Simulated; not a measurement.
We consider rock-salt BaSe, described by LC-ωPBE (PAW).

Settings: plane-wave cutoff 460 eV, 8×8×8 k mesh, Fermi–Dirac smearing 0.01 eV, scalar-relativistic PAW data made under PBE.

Response to compression and expansion:

```tsv
V (Å³/atom)	P (GPa)	direct gap at Γ (eV)	smallest gap on the k mesh (eV)
34.344	2.33	8.823	7.303
35.276	1.04	8.678	7.355
36.152	-0.01	8.548	7.399
37.056	-0.96	8.420	7.439
37.960	-1.79	8.298	7.475
```

The fundamental gap (7.40 eV at the equilibrium volume, on the SCF mesh) lies elsewhere than Γ–Γ.

Measured, for comparison: band gap 3.42 eV (2 K, zero-point motion not removed, indirect Γ–X, single crystal, as cited; as tabulated in Sobolev et al. (2017), doi:10.1007/s10812-017-0427-1).

Spin–orbit coupling is not included.

The program is a first-principles code.
